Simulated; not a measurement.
# O₂ (triplet): correlated methods under varied settings at distance O1–O2 = 1.288 Å

What do other methods and options give for O₂ (triplet) at this geometry, and how long do they take?

Computed with an electronic-structure code, Gaussian basis. Level: the settings change from run to run.

24 further runs of the same task are left out: 4 for a known fault of the program, 18 that didn't finish, 2 set aside as unsound or not needed.

## Step 1: What is computed

The geometry derives from a PBE0/def2-TZVP stationary point (not a proven minimum). One bond is set to the value named and the two fragments are kept rigid.

2 atoms, charge 0, spin multiplicity 3.

Atoms are counted from 1 here; the program's logs count them from 0.

Bond lengths: O1–O2 1.288 Å.

Geometry (Å):

```
O     0.0000    0.0000    0.0000
O     0.0000    0.0000    1.2880
```

## Step 2: CISDT/6-31G

Input file in.yaml:

```yaml
crystal:
  periodic: [false, false, false]
  atoms:
    - {symbol: O, position_ang: [0.000000, 0.000000, 0.000000]}
    - {symbol: O, position_ang: [0.000000, 0.000000, 1.288000]}
basis:
  gaussian: {orbitals: 6-31G, point_charges: [{charge: 0.50, position_ang: [4.270, 0.668, 0.496]}]}
magnetization: {spin_polarized: false, initial_magnetization: 2}
correlation: {active_space: {ras: {orbitals: [7, 2, 9], electrons: 16, max_holes: 3, max_particles: 3}, fixed_orbitals: true}}
scf: {lower_state_search: light}
output: {forces: true}
```

Started as:

```
$ dft run in.yaml --threads 1 --pin off --events-out ev --progress --plain --max-ram 2393MiB
```

Log:

```text
Functional definition: HF
  name "HF"
  cite "Fock, Z. Phys. 61, 126 (1930) doi:10.1007/BF01340294"
  parent pbe
  exchange = exact_x
  correlation = 0
155 factors; integrals over basis functions are off by at most 9.8e-5 eV
mean field evaluation 1: about -4068.0937 eV, gradient 1.1e1 eV
mean field evaluation 2: about -4068.1135 eV, gradient 1.1e1 eV
mean field evaluation 4: about -4068.5013 eV, gradient 5.4e-1 eV
mean field evaluation 8: about -4068.5028 eV, gradient 1.6e-2 eV
mean field evaluation 16: about -4068.7932 eV, gradient 3.0e-2 eV
mean field evaluation 32: about -4068.7929 eV, gradient 1.3e-2 eV
mean field -4068.79320663 eV, -149.5253924167 hartree, gradient 2.3e-10 eV, S^2 2.000000; 2 other end points of the search recorded, 0 dependent functions left out
reference -4068.79320663 eV, -149.5253924167 hartree; 9, 7 occupied and 9, 11 virtual orbitals, 155 factors
state -4075.66096930 eV, -149.7777780396 hartree
the calculation of the forces begins
Total energy: -4075.66096930 eV, -149.7777780396 hartree
Atom 0 at     0.000000     0.000000     0.000000 Å, force     0.000783     0.000123     1.471542 eV/Å
Atom 1 at     0.000000     0.000000     1.288000 Å, force    -0.004976    -0.000778    -1.470528 eV/Å
Dipole moment:    -0.009896    -0.001548     0.001927 e Å
```

Wall time 12 s (1 thread of Arm Neoverse V1, shared host).

From the report: 761,448 determinants.

## Step 3: NEVPT4(SD)(10,6)/6-31G

Input file in.yaml:

```yaml
crystal:
  periodic: [false, false, false]
  atoms:
    - {symbol: O, position_ang: [0.000000, 0.000000, 0.000000]}
    - {symbol: O, position_ang: [0.000000, 0.000000, 1.288000]}
basis:
  gaussian: {orbitals: 6-31G}
magnetization: {spin_polarized: false, initial_magnetization: 2}
correlation: {method: fic_nevpt4_sd, electrons: outside_noble_gas, active_space: {window: {electrons: 10, orbitals: 6}, states: [{multiplicity: 3, weights: [0.5, 0.5, 1]}], root: 0}}
```

Launched as before.

Log, cut to the lines that bear on the results:

```text
Functional definition: HF
  name "HF"
  cite "Fock, Z. Phys. 61, 126 (1930) doi:10.1007/BF01340294"
  parent pbe
[...]
273 factors; integrals over basis functions are off by at most 2.5e-8 eV
[...]
mean field -4068.80239411 eV, -149.5257300503 hartree, gradient 2.1e-6 eV, S^2 2.000000; 2 other end points of the search recorded, 0 dependent functions left out
reference -4068.51020694 eV, -149.5149923697 hartree; 9, 7 occupied and 9, 11 virtual orbitals, 273 factors
state -4069.85846171 eV, -149.5645398188 hartree
state -4066.09577273 eV, -149.4262635489 hartree
state -4066.09577273 eV, -149.4262635489 hartree
state -4069.85846171 eV, -149.5645398188 hartree; corrected -4075.56962830 eV, -149.7744213198 hartree
state -4066.09577273 eV, -149.4262635489 hartree; corrected -4070.84518366 eV, -149.6008011816 hartree
state -4066.09577273 eV, -149.4262635489 hartree; corrected -4070.84518366 eV, -149.6008011816 hartree
an earlier search ended where averaged states of different weights were degenerate, so these states were given the mean of their weights and the orbitals were optimised with it
WARN: 2 active orbitals are nearly empty or full. The corrections depend on them more than the energy does, and are more stable in an active space without them
Total energy: -4075.56962830 eV, -149.7744213198 hartree
```

Wall time 0.78 s (1 thread of Arm Neoverse V1, shared host).

From the report: 4 determinants; active occupations (of the averaged states) 2.00, 2.00, 1.60, 1.60, 1.40, 1.40. The report marks this result as in doubt.

## Step 4: CCSD(T) on UHF/cc-pVDZ

Input file in.yaml:

```yaml
crystal:
  periodic: [false, false, false]
  atoms:
    - {symbol: O, position_ang: [0.000000, 0.000000, 0.000000]}
    - {symbol: O, position_ang: [0.000000, 0.000000, 1.288000]}
basis:
  gaussian: {orbitals: cc-pVDZ}
magnetization: {spin_polarized: true, initial_magnetization: 2}
correlation: {method: ccsd_t, electrons: outside_noble_gas}
accuracy: high
scf: {lower_state_search: off}
```

Same command.

Log, cut to the lines that bear on the results:

```text
Functional definition: HF
  name "HF"
  cite "Fock, Z. Phys. 61, 126 (1930) doi:10.1007/BF01340294"
  parent pbe
[...]
493 factors; integrals over basis functions are off by at most 3.4e-9 eV
[...]
mean field -4070.97141666 eV, -149.6054401588 hartree, gradient 1.8e-8 eV, S^2 2.037075; 0 other end points of the search recorded, 0 dependent functions left out
2 core orbitals not correlated: weight in the atoms' cores, before any rotation towards them, 1.000 or more for the frozen orbitals, at most 0.000 for the correlated occupied ones
reference -4070.97141666 eV, -149.6054401588 hartree; 7, 5 occupied and 19, 21 virtual orbitals, 493 factors
second order -9.92761682 eV of doubles, -0.00000000 eV of singles
cycle   1  -9.39319116 eV  change    5.3e-1 eV  update   8.8e-2
[...]
cycle  19  -9.86412849 eV  change  -2.9e-10 eV  update  1.7e-10
perturbative correction -0.32656504 eV, -0.0120010439 hartree
Total energy: -4081.16211019 eV, -149.9799412384 hartree
Checks for a lower state left out: stability, starts, cluster_reference, orbital_swaps, neighbouring_geometries, increment
```

Run time: 0.78 s. Hardware: 1 thread of Arm Neoverse V1, shared host.

From the report: ⟨S²⟩ of the determinant 2.037 (pure triplet: 2.00); correlation -10.1907 eV; T1 0.016; largest double amplitude 0.12.

## Step 5: CCSDT(Q)/B on ROHF/6-31G

Input file in.yaml:

```yaml
crystal:
  periodic: [false, false, false]
  atoms:
    - {symbol: O, position_ang: [0.000000, 0.000000, 0.000000]}
    - {symbol: O, position_ang: [0.000000, 0.000000, 1.288000]}
basis:
  gaussian: {orbitals: 6-31G}
magnetization: {spin_polarized: false, initial_magnetization: 2}
correlation: {method: ccsdt_q_b, electrons: outside_noble_gas}
accuracy: high
scf: {omitted_lower_state_checks: [cluster_reference]}
output: {forces: true}
```

The command is unchanged.

Log, cut to the lines that bear on the results:

```text
Functional definition: HF
  name "HF"
  cite "Fock, Z. Phys. 61, 126 (1930) doi:10.1007/BF01340294"
  parent pbe
[...]
291 factors; integrals over basis functions are off by at most 2.2e-9 eV
[...]
mean field -4068.80239417 eV, -149.5257300523 hartree, gradient 1.0e-8 eV, S^2 2.000000; 2 other end points of the search recorded, 0 dependent functions left out
2 core orbitals not correlated: weight in the atoms' cores, before any rotation towards them, 1.000 or more for the frozen orbitals, at most 0.000 for the correlated occupied ones
reference -4068.80239417 eV, -149.5257300523 hartree; 7, 5 occupied and 9, 11 virtual orbitals, 291 factors
second order -5.99809169 eV of doubles, -0.16798962 eV of singles
cycle   1  -5.90894227 eV  change    2.6e-1 eV  update   1.5e-1
[...]
cycle  25  -7.20441923 eV  change   2.7e-10 eV  update  1.4e-10
perturbative correction -0.07957065 eV, -0.0029241673 hartree
[...]
Total energy: -4076.08638404 eV, -149.7934117430 hartree
Atom 0 at     0.000000     0.000000     0.000000 Å, force     0.000000     0.000000    -0.038257 eV/Å
Atom 1 at     0.000000     0.000000     1.288000 Å, force    -0.000000    -0.000000     0.038257 eV/Å
Dipole moment:    -0.000000    -0.000000    -0.000000 e Å
Checks for a lower state left out: cluster_reference
```

Run time: 19 s. Hardware: 1 thread of Arm Neoverse V1, shared host; peak memory 0.32 GiB.

From the report: correlation -7.2840 eV; T1 0.090; largest double amplitude 0.17.

## Step 6: MP2 on ROHF/def2-SVPD

Input file in.yaml:

```yaml
crystal:
  periodic: [false, false, false]
  atoms:
    - {symbol: O, position_ang: [0.000000, 0.000000, 0.000000]}
    - {symbol: O, position_ang: [0.000000, 0.000000, 1.288000]}
basis:
  gaussian: {orbitals: def2-SVPD}
magnetization: {spin_polarized: false, initial_magnetization: 2}
correlation: {method: mp2, electrons: outside_noble_gas}
```

Launched as before.

Log:

```text
Functional definition: HF
  name "HF"
  cite "Fock, Z. Phys. 61, 126 (1930) doi:10.1007/BF01340294"
  parent pbe
  exchange = exact_x
  correlation = 0
448 factors; integrals over basis functions are off by at most 8.2e-4 eV
mean field evaluation 1: about -4066.2852 eV, gradient 1.5e1 eV
mean field evaluation 2: about -4066.2936 eV, gradient 1.5e1 eV
mean field evaluation 4: about -4066.8083 eV, gradient 6.5e-1 eV
mean field evaluation 8: about -4066.8104 eV, gradient 2.6e-4 eV
mean field evaluation 16: about -4067.0559 eV, gradient 3.0e-3 eV
mean field evaluation 32: about -4067.0559 eV, gradient 1.7e-6 eV
mean field -4067.05592864 eV, -149.4615486280 hartree, gradient 1.7e-6 eV, S^2 2.000000; 2 other end points of the search recorded, 0 dependent functions left out
2 core orbitals not correlated: weight in the atoms' cores, before any rotation towards them, 1.000 or more for the frozen orbitals, at most 0.000 for the correlated occupied ones
reference -4067.05592864 eV, -149.4615486280 hartree; 7, 5 occupied and 37, 39 virtual orbitals, 448 factors
second order -9.39067537 eV of doubles, -0.27115847 eV of singles
Total energy: -4076.71776248 eV, -149.8166144726 hartree
```

It took 0.49 s on 1 thread of Arm Neoverse V1, shared host.

## Step 7: MP2 on ROHF/STO-3G

in.yaml: that of step 6 with these lines changed.

```diff
@@ -6,4 +6,5 @@
 basis:
-  gaussian: {orbitals: def2-SVPD}
+  gaussian: {orbitals: STO-3G}
 magnetization: {spin_polarized: false, initial_magnetization: 2}
 correlation: {method: mp2, electrons: outside_noble_gas}
+output: {forces: true}
```

Same command.

Log, cut to the lines that bear on the results:

```text
Functional definition: HF
  name "HF"
  cite "Fock, Z. Phys. 61, 126 (1930) doi:10.1007/BF01340294"
  parent pbe
[...]
141 factors; integrals over basis functions are off by at most 5.5e-6 eV
[...]
mean field -4017.42565334 eV, -147.6376696515 hartree, gradient 8.1e-6 eV, S^2 2.000000; 2 other end points of the search recorded, 0 dependent functions left out
[...]
2 core orbitals not correlated: weight in the atoms' cores, before any rotation towards them, 1.000 or more for the frozen orbitals, at most 0.000 for the correlated occupied ones
reference -4017.42565334 eV, -147.6376696515 hartree; 7, 5 occupied and 1, 3 virtual orbitals, 141 factors
second order -1.72591696 eV of doubles, -0.02260875 eV of singles
[...]
Total energy: -4019.17417906 eV, -147.7019267864 hartree
Atom 0 at     0.000000     0.000000     0.000000 Å, force     0.000000     0.000000     4.563559 eV/Å
Atom 1 at     0.000000     0.000000     1.288000 Å, force    -0.000000    -0.000000    -4.563559 eV/Å
Dipole moment:     0.000000     0.000000    -0.000000 e Å
```

Wall time 0.12 s (1 thread of Arm Neoverse V1, shared host).

## Step 8: BCCD on UHF/6-31++G**

Input file in.yaml:

```yaml
crystal:
  periodic: [false, false, false]
  atoms:
    - {symbol: O, position_ang: [0.000000, 0.000000, 0.000000]}
    - {symbol: O, position_ang: [0.000000, 0.000000, 1.288000]}
basis:
  gaussian: {orbitals: "6-31++G**"}
magnetization: {spin_polarized: true, initial_magnetization: 2}
correlation: {method: bccd, electrons: outside_noble_gas}
```

The command is unchanged.

Log, cut to the lines that bear on the results:

```text
Functional definition: HF
  name "HF"
  cite "Fock, Z. Phys. 61, 126 (1930) doi:10.1007/BF01340294"
  parent pbe
[...]
332 factors; integrals over basis functions are off by at most 1.3e-3 eV
[...]
mean field -4070.85112161 eV, -149.6010193972 hartree, gradient 3.2e-6 eV, S^2 2.040363; 6 other end points of the search recorded, 0 dependent functions left out
determinant -4070.85112161 eV, -149.6010193972 hartree, with singles and doubles -4080.44092494 eV, -149.9534381693 hartree
determinant -4070.80034372 eV, -149.5991533440 hartree, with singles and doubles -4080.44443601 eV, -149.9535671988 hartree
determinant -4067.78749676 eV, -149.4884332604 hartree, with singles and doubles -4075.54392237 eV, -149.7734766441 hartree
determinant -4070.85112161 eV, -149.6010193972 hartree, with singles and doubles -4080.48166659 eV, -149.9549353974 hartree
determinant -4070.80034372 eV, -149.5991533440 hartree, with singles and doubles -4080.47931788 eV, -149.9548490838 hartree
2 core orbitals not correlated: weight in the atoms' cores, before any rotation towards them, 1.000 or more for the frozen orbitals, at most 0.000 for the correlated occupied ones
reference -4070.85112161 eV, -149.6010193972 hartree; 7, 5 occupied and 29, 31 virtual orbitals, 332 factors
second order -9.03288208 eV of doubles, -0.00000000 eV of singles
cycle   1  -9.50649944 eV  change    1.2e-1 eV  update   3.5e-2
[...]
cycle  10  -9.58706669 eV  change   -1.3e-5 eV  update   4.2e-6
Total energy: -4080.43818830 eV, -149.9533375998 hartree
```

It took 2 s on 1 thread of Arm Neoverse V1, shared host.

From the report: ⟨S²⟩ of the determinant 2.040 (pure triplet: 2.00); correlation -9.5871 eV; largest double amplitude 0.10.

## Step 9: CCSDT(Q) on UHF/6-31G

Input file in.yaml:

```yaml
crystal:
  periodic: [false, false, false]
  atoms:
    - {symbol: O, position_ang: [0.000000, 0.000000, 0.000000]}
    - {symbol: O, position_ang: [0.000000, 0.000000, 1.288000]}
basis:
  gaussian: {orbitals: 6-31G}
magnetization: {spin_polarized: true, initial_magnetization: 2}
correlation: {method: ccsdt_q, electrons: all, diis_vectors: 2}
accuracy: high
scf: {omitted_lower_state_checks: [cluster_reference]}
```

The command is unchanged.

Log, cut to the lines that bear on the results:

```text
Functional definition: HF
  name "HF"
  cite "Fock, Z. Phys. 61, 126 (1930) doi:10.1007/BF01340294"
  parent pbe
[...]
291 factors; integrals over basis functions are off by at most 2.2e-9 eV
[...]
mean field -4069.11760906 eV, -149.5373139861 hartree, gradient 8.3e-8 eV, S^2 2.025881; 2 other end points of the search recorded, 0 dependent functions left out
reference -4069.11760906 eV, -149.5373139861 hartree; 9, 7 occupied and 9, 11 virtual orbitals, 291 factors
second order -6.22312390 eV of doubles, -0.00000000 eV of singles
cycle   1  -5.91811062 eV  change    3.1e-1 eV  update   1.3e-1
[...]
cycle  31  -6.94012234 eV  change  -3.1e-10 eV  update  1.9e-10
perturbative correction -0.07327178 eV, -0.0026926884 hartree
Total energy: -4076.13100318 eV, -149.7950514662 hartree
Checks for a lower state left out: cluster_reference
```

Wall time 7 s (1 thread of Arm Neoverse V1, shared host).

From the report: ⟨S²⟩ of the determinant 2.026 (pure triplet: 2.00); correlation -7.0134 eV; T1 0.060; largest double amplitude 0.15.

## Step 10: NEVPT2(8,7)/6-31G*

Input file in.yaml:

```yaml
crystal:
  periodic: [false, false, false]
  atoms:
    - {symbol: O, position_ang: [0.000000, 0.000000, 0.000000]}
    - {symbol: O, position_ang: [0.000000, 0.000000, 1.288000]}
basis:
  gaussian: {orbitals: "6-31G*"}
magnetization: {spin_polarized: false, initial_magnetization: 2}
correlation: {method: sc_nevpt2, electrons: all, active_space: {window: {electrons: 8, orbitals: 7}}}
accuracy: high
```

Launched as before.

Log:

```text
Functional definition: HF
  name "HF"
  cite "Fock, Z. Phys. 61, 126 (1930) doi:10.1007/BF01340294"
  parent pbe
  exchange = exact_x
  correlation = 0
480 factors; integrals over basis functions are off by at most 2.3e-9 eV
mean field evaluation 1: about -4069.5841 eV, gradient 1.5e1 eV
mean field evaluation 2: about -4069.5880 eV, gradient 1.5e1 eV
mean field evaluation 4: about -4070.0615 eV, gradient 5.0e-1 eV
mean field evaluation 8: about -4070.0625 eV, gradient 1.4e-4 eV
mean field evaluation 16: about -4070.0625 eV, gradient 1.1e-6 eV
mean field evaluation 32: about -4070.2957 eV, gradient 3.3e-8 eV
mean field -4070.29572124 eV, -149.5806088102 hartree, gradient 3.3e-8 eV, S^2 2.000000; 2 other end points of the search recorded, 0 dependent functions left out
reference -4070.06254953 eV, -149.5720399078 hartree; 9, 7 occupied and 21, 23 virtual orbitals, 480 factors
state -4073.84856549 eV, -149.7111734281 hartree
state -4073.84856549 eV, -149.7111734281 hartree; corrected -4079.85852477 eV, -149.9320353580 hartree
Total energy: -4079.85852477 eV, -149.9320353580 hartree
```

It took 2.5 s on 1 thread of Arm Neoverse V1, shared host.

From the report: 152 determinants; active occupations 1.95, 1.95, 1.95, 1.04, 1.04, 0.06, 0.01.

## Step 11: All runs side by side

Where basis and cores are those of an earlier FCI/6-31G run (-4076.0895 eV), and the state is the same kind, the miss against it is given. † marks a result that the program doubts.

| level | correlated | functions | energy (eV) | from FCI (meV) | time |
| --- | --- | --- | --- | --- | --- |
| CISDT/6-31G (beside a point charge) | all | 18 | -4075.6610 |  | 12 s |
| NEVPT4(SD)(10,6)/6-31G (lowest root of an average) † | outside noble gas | 18 | -4075.5696 |  | 0.78 s |
| CCSD(T) on UHF/cc-pVDZ | outside noble gas | 28 | -4081.1621 |  | 0.78 s |
| CCSDT(Q)/B on ROHF/6-31G | outside noble gas | 18 | -4076.0864 | 3.1 | 19 s |
| MP2 on ROHF/def2-SVPD | outside noble gas | 46 | -4076.7178 |  | 0.49 s |
| MP2 on ROHF/STO-3G | outside noble gas | 10 | -4019.1742 |  | 0.12 s |
| BCCD on UHF/6-31++G** | outside noble gas | 38 | -4080.4382 |  | 2 s |
| CCSDT(Q) on UHF/6-31G | all | 18 | -4076.1310 |  | 7 s |
| NEVPT2(8,7)/6-31G* | all | 30 | -4079.8585 |  | 2.5 s |

## Step 12: Summary of results

| quantity | value |
| --- | --- |
| runs | 9 |
| quickest | MP2 on ROHF/STO-3G, 0.12 s |
| slowest | CCSDT(Q)/B on ROHF/6-31G, 19 s |

In words: Total energies in different bases, with other cores or another treatment of relativity can't be set against each other. CCSDT(Q)/B on ROHF/6-31G took 154 times as long as MP2 on ROHF/STO-3G; the jobs differ in more than the method.
